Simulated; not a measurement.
Rock-salt BaSe, treated with r²SCAN+SOC (PAW).

Numerical settings: plane-wave cutoff 560 eV, 10×10×10 k mesh, Fermi–Dirac smearing 0.01 eV, PAW data made under PBE.

Response to compression and expansion:

```csv
V (Å³/atom),P (GPa),direct gap at Γ (eV),smallest gap on the k mesh (eV)
34.501,2.74,3.849,2.152
35.235,1.73,3.745,2.190
35.969,0.82,3.646,2.225
36.703,0.00,3.551,2.257
37.437,-0.73,3.460,2.286
38.171,-1.39,3.373,2.313
38.905,-1.98,3.289,2.337
```

The fundamental gap (2.26 eV at the equilibrium volume, with added k points) lies elsewhere than Γ–Γ.

Measured, for comparison: band gap 3.42 eV (2 K, not corrected to a static lattice, indirect Γ–X, single crystal, as cited; as tabulated in Sobolev et al. (2017), doi:10.1007/s10812-017-0427-1).

The program is a first-principles code.
